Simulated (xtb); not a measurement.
xtb input (GFN2-xTB):

```bash
xtb mol.xyz --gfn 2 --sp --chrg -1 --uhf 0
```
mol.xyz:
```
5

C      0.37929460     0.55476049     0.30227314
C      0.02534738    -0.76307343    -0.03003155
O      0.69996098     1.63440694    -0.15189047
O     -1.12129664    -1.30302412    -0.06769073
H      0.94283335    -1.40118499     0.12320002
```

Output:

```
-----------------------------------------------------------
     |                   =====================                   |
     |                           x T B                           |
     |                   =====================                   |
     |                         S. Grimme                         |
     |          Mulliken Center for Theoretical Chemistry        |
     |                    University of Bonn                     |
      -----------------------------------------------------------

   xtb is free software: you can redistribute it and/or modify it under
   the terms of the GNU Lesser General Public License as published by
   the Free Software Foundation, either version 3 of the License, or
   (at your option) any later version.

   xtb is distributed in the hope that it will be useful,
   but WITHOUT ANY WARRANTY; without even the implied warranty of
   MERCHANTABILITY or FITNESS FOR A PARTICULAR PURPOSE.  See the
   GNU Lesser General Public License for more details.

   Cite this work as:
   * C. Bannwarth, E. Caldeweyher, S. Ehlert, A. Hansen, P. Pracht,
     J. Seibert, S. Spicher, S. Grimme, WIREs Comput. Mol. Sci., 2020, 11,
     e01493. DOI: 10.1002/wcms.1493

   for GFN2-xTB:
   * C. Bannwarth, S. Ehlert and S. Grimme., J. Chem. Theory Comput., 2019,
     15, 1652-1671. DOI: 10.1021/acs.jctc.8b01176
   for GFN1-xTB:
   * S. Grimme, C. Bannwarth, P. Shushkov, J. Chem. Theory Comput., 2017,
     13, 1989-2009. DOI: 10.1021/acs.jctc.7b00118
   for GFN0-xTB:
   * P. Pracht, E. Caldeweyher, S. Ehlert, S. Grimme, ChemRxiv, 2019, preprint.
     DOI: 10.26434/chemrxiv.8326202.v1
   for GFN-FF:
   * S. Spicher and S. Grimme, Angew. Chem. Int. Ed., 2020, 59, 15665-15673.
     DOI: 10.1002/anie.202004239

   for ALPB and GBSA implicit solvation:
   * S. Ehlert, M. Stahn, S. Spicher, S. Grimme, J. Chem. Theory Comput.,
     2021, 17, 4250-4261. DOI: 10.1021/acs.jctc.1c00471

   for ddCOSMO and CPCM-X implicit solvation:
   * M. Stahn, S. Ehlert, S. Grimme, J. Phys. Chem. A,
     2023, XX, XXXX-XXXX. DOI: 10.1021/acs.jpca.3c04382

   for DFT-D4:
   * E. Caldeweyher, C. Bannwarth and S. Grimme, J. Chem. Phys., 2017,
     147, 034112. DOI: 10.1063/1.4993215
   * E. Caldeweyher, S. Ehlert, A. Hansen, H. Neugebauer, S. Spicher,
     C. Bannwarth and S. Grimme, J. Chem. Phys., 2019, 150, 154122.
     DOI: 10.1063/1.5090222
   * E. Caldeweyher, J.-M. Mewes, S. Ehlert and S. Grimme, Phys. Chem. Chem. Phys.
     2020, 22, 8499-8512. DOI: 10.1039/D0CP00502A

   for sTDA-xTB:
   * S. Grimme and C. Bannwarth, J. Chem. Phys., 2016, 145, 054103.
     DOI: 10.1063/1.4959605

   in the mass-spec context:
   * V. Asgeirsson, C. Bauer and S. Grimme, Chem. Sci., 2017, 8, 4879.
[...]
        14                          0.3343937               9.0993
        15                          0.4511555              12.2766
        16                          0.7005199              19.0621
        17                          0.9313720              25.3439
      -------------------------------------------------------------
                  HL-Gap            0.0650538 Eh            1.7702 eV
             Fermi-level           -0.0651104 Eh           -1.7717 eV

 SCC (total)                   0 d,  0 h,  0 min,  0.005 sec
 SCC setup                      ...        0 min,  0.000 sec (  2.928%)
 Dispersion                     ...        0 min,  0.000 sec (  1.185%)
 classical contributions        ...        0 min,  0.000 sec (  0.571%)
 integral evaluation            ...        0 min,  0.001 sec ( 11.762%)
 iterations                     ...        0 min,  0.003 sec ( 57.932%)
 molecular gradient             ...        0 min,  0.001 sec ( 20.603%)
 printout                       ...        0 min,  0.000 sec (  4.381%)

         :::::::::::::::::::::::::::::::::::::::::::::::::::::
         ::                     SUMMARY                     ::
         :::::::::::::::::::::::::::::::::::::::::::::::::::::
         :: total energy             -13.047449686949 Eh    ::
         :: gradient norm              0.069850007633 Eh/a0 ::
         :: HOMO-LUMO gap              1.770205345532 eV    ::
         ::.................................................::
         :: SCC energy               -13.148686307344 Eh    ::
         :: -> isotropic ES            0.183894586197 Eh    ::
         :: -> anisotropic ES          0.005554762241 Eh    ::
         :: -> anisotropic XC          0.000045833222 Eh    ::
         :: -> dispersion             -0.002281918395 Eh    ::
         :: repulsion energy           0.101236620395 Eh    ::
         :: add. restraining           0.000000000000 Eh    ::
         :: total charge              -1.000000000000 e     ::
         :::::::::::::::::::::::::::::::::::::::::::::::::::::

           -------------------------------------------------
          |                Property Printout                |
           -------------------------------------------------

    * Orbital Energies and Occupations

         #    Occupation            Energy/Eh            Energy/eV
      -------------------------------------------------------------
         1        2.0000           -0.4955421             -13.4844
         2        2.0000           -0.4374656             -11.9040
         3        2.0000           -0.3980622             -10.8318
         4        2.0000           -0.3522137              -9.5842
         5        2.0000           -0.3190606              -8.6821
         6        2.0000           -0.3068965              -8.3511
         7        2.0000           -0.2882195              -7.8429
         8        2.0000           -0.2692624              -7.3270
         9        2.0000           -0.2372790              -6.4567
        10        2.0000           -0.1554385              -4.2297
        11        2.0000           -0.0976373              -2.6568 (HOMO)
        12                         -0.0325834              -0.8866 (LUMO)
        13                          0.0312526               0.8504
Note: The following floating-point exceptions are signalling: IEEE_DENORMAL
normal termination of xtb
        14                          0.3343937               9.0993
        15                          0.4511555              12.2766
        16                          0.7005199              19.0621
        17                          0.9313720              25.3439
      -------------------------------------------------------------
                  HL-Gap            0.0650538 Eh            1.7702 eV
             Fermi-level           -0.0651104 Eh           -1.7717 eV

     #   Z          covCN         q      C6AA      α(0)
     1   6 C        1.836     0.051    29.869     8.829
     2   6 C        2.753     0.104    25.683     8.299
     3   8 O        0.856    -0.444    22.586     6.372
     4   8 O        0.856    -0.621    26.638     6.920
     5   1 H        0.918    -0.089     5.206     3.569

 Mol. C6AA /au·bohr⁶  :        512.331660
 Mol. C8AA /au·bohr⁸  :      11810.614384
 Mol. α(0) /au        :         33.988006

Wiberg/Mayer (AO) data.
largest (>0.10) Wiberg bond orders for each atom

 ---------------------------------------------------------------------------
     #   Z sym  total        # sym  WBO       # sym  WBO       # sym  WBO
 ---------------------------------------------------------------------------
     1   6 C    3.581 --     3 O    1.831     2 C    1.475     4 O    0.242
     2   6 C    3.916 --     1 C    1.475     4 O    1.407     5 H    0.885
                             3 O    0.149
     3   8 O    2.077 --     1 C    1.831     2 C    0.149
     4   8 O    1.767 --     2 C    1.407     1 C    0.242
     5   1 H    0.992 --     2 C    0.885
 ---------------------------------------------------------------------------

Topologies differ in total number of bonds
Writing topology from bond orders to xtbtopo.mol

molecular dipole:
                 x           y           z       tot (Debye)
 q only:        0.610       0.297       0.209
   full:        0.840       0.226       0.194       2.266
molecular quadrupole (traceless):
                xx          xy          yy          xz          yz          zz
 q only:        0.374      -6.903      -6.429      -0.024       0.438       6.055
  q+dip:       -0.058      -8.486      -6.116      -0.015       0.336       6.174
   full:        0.837      -8.885      -7.045      -0.058       0.327       6.208

           -------------------------------------------------
          | TOTAL ENERGY              -13.047449686949 Eh   |
          | GRADIENT NORM               0.069850007633 Eh/α |
          | HOMO-LUMO GAP               1.770205345532 eV   |
           -------------------------------------------------

------------------------------------------------------------------------
------------------------------------------------------------------------
 total:
 SCF:
```
